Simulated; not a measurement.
Property card for AlRu

AlRu:
```cif
data_AlRu
_chemical_formula_sum 'Al1 Ru1'
_space_group_name_H-M_alt 'Pm-3m'
_space_group_IT_number 221
_space_group_name_Hall '-P 4 2 3'
_cell_length_a 3.00397
_cell_length_b 3.00397
_cell_length_c 3.00397
_cell_angle_alpha 90.000
_cell_angle_beta 90.000
_cell_angle_gamma 90.000
loop_
_atom_site_label
_atom_site_type_symbol
_atom_site_symmetry_multiplicity
_atom_site_Wyckoff_symbol
_atom_site_fract_x
_atom_site_fract_y
_atom_site_fract_z
_atom_site_occupancy
Al1 Al 1 a 0.00000 0.00000 0.00000 1
Ru1 Ru 1 b 0.50000 0.50000 0.50000 1
```

Space group Pm-3m (No. 221), CsCl type; conventional cell a = 3.0040 Å, b = 3.0040 Å, c = 3.0040 Å, α = 90.00°, β = 90.00°, γ = 90.00°.

Method: PBE in a plane-wave PAW code. The cell and atoms are relaxed at this level. Other levels are named where they apply.

**Cell and energy**

* **Volume per atom**: 13.55 Å³
* **Density**: 7.84 g/cm³
* **Formation energy from the elements (no fitted shifts)**: -61 kJ/mol of atoms

**Electronic structure**

* **Electronic character**: metallic (no gap)
* **Density of states at the Fermi level**: 0.83 states/eV per atom (mean over ±0.08 eV)

Measured values beside these (the calculation is for a static lattice, so differences also hold thermal and zero-point effects unless the basis says static lattice):

```tsv
quantity	measured	PBE	basis and source
ΔH_f (eV/atom)	-0.64	-0.64	room temperature; 298 K; as given in Amanda Wang, Ryan Kingsbury, Matthew McDermott et al., Scientific Reports (2021), doi:10.1038/s41598-021-94550-5
```

Symmetry was held in the PBE relaxation. No spin polarisation was allowed. The references are the lowest solids computed at this level, not always the standard phases. Spin–orbit coupling is left out wherever it is not named.

Potentials: the later of the program's two PAW sets.
